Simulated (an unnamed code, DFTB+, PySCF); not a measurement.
# Ladder of methods for the bulk modulus B0 of diamond

Reference value: 455 GPa (measured, 0 K value with the zero-point phonon effect removed; as tabulated in Mejia-Rodriguez and Trickey (2018), arXiv:1807.09216).

```csv
level (code),value (GPa),cell (Å³/atom)
DFTB cp2k-nonscc (DFTB+),484,5.68
LDA (unnamed code),468,5.51
PBE (unnamed code),?,5.70
PBEsol-D3(BJ) (unnamed code),457,5.56
r²SCAN-D4 (unnamed code),455,5.61
LC-ωPBE (unnamed code),494,5.52
r²SCAN0 (unnamed code),?,5.54
Hartree–Fock (unnamed code),497,5.60
MP2 (PySCF),471 ± 10,5.52
CCSD (PySCF),465 ± 10,5.54
CCSD(T) (PySCF),451 ± 10,5.59
```

Question: Complete the blanks.

Answer: 
- PBE (unnamed code), value (GPa): 433
- r²SCAN0 (unnamed code), value (GPa): 479

Errors against the reference: DFTB cp2k-nonscc +6.4 %, LDA +2.9 %, PBE -4.8 %, PBEsol-D3(BJ) +0.4 %, r²SCAN-D4 0.0 %, LC-ωPBE +8.6 %, r²SCAN0 +5.3 %, Hartree–Fock +9.2 %, MP2 +3.5 %, CCSD +2.2 %, CCSD(T) -0.9 %.

Once the reference is moved by up to 1.7 % (a margin picked here for doubts on the reference and the settings) and values within 1.7 % count as equal, the nearest can be r²SCAN-D4 (0.0 %), PBEsol-D3(BJ) (+0.4 %), CCSD(T) (-0.9 %), CCSD (+2.2 %), LDA (+2.9 %) or MP2 (+3.5 %). By the same margin the farthest can be Hartree–Fock (+9.2 %), LC-ωPBE (+8.6 %) or PBE (-4.8 %). Within 15 %: DFTB cp2k-nonscc, LDA, PBE, PBEsol-D3(BJ), r²SCAN-D4, LC-ωPBE, r²SCAN0, Hartree–Fock, MP2, CCSD, CCSD(T).

A ± on a computed value is a rough bar: the spread of its extrapolation, a floor set from checks against published values, or a statistical error. DFTB cp2k-nonscc: this tight-binding set is not self-consistent in the charges. Each level is taken at its own relaxed cell. Cutoffs and k meshes differ between the levels. The unnamed code's density-functional and Hartree–Fock values are scalar-relativistic unless marked +SOC, with PAW data made under PBE.

Differences are worked out from the printed values.
